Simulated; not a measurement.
According to r²SCAN (plane waves, PAW), HfO2 in the monoclinic phase (P2_1/c; Hf on 4e, O on 4e, O on 4e) relaxes to a = 5.115 Å, b = 5.181 Å, c = 5.296 Å, β = 99.5°. Its formation energy from the elements is -3.77 eV/atom, with no fitted shifts.

It is gapped at this level: 4.59 eV (indirect). Gap from r²SCAN with spin–orbit coupling: 4.59 eV. Electrons at the band edge weigh 1.0, 1.0, 5.1 mₑ (principal values). The hole mass is 2.1, 2.1, 8.0 mₑ (principal values).

Bader charges are Hf +2.73, O -1.39 to -1.34 e.

Measured, for comparison: gap (eV) 5.70 [temperature not stated; as given in Kamal Choudhary, Qin Zhang, Andrew C.E. Reid et al., Scientific Data (2018), arXiv:1804.01032] against 4.59 (4.59 with spin–orbit coupling). The calculation is for a static lattice.

Symmetry was held in the r²SCAN relaxation. The run is not spin-polarised. The references are the lowest solids computed at this level, not always the standard phases (solids in place of the gases). Scalar-relativistic: spin–orbit coupling is off unless named, which matters more the heavier the elements.

Potentials: the later of the program's two PAW sets.
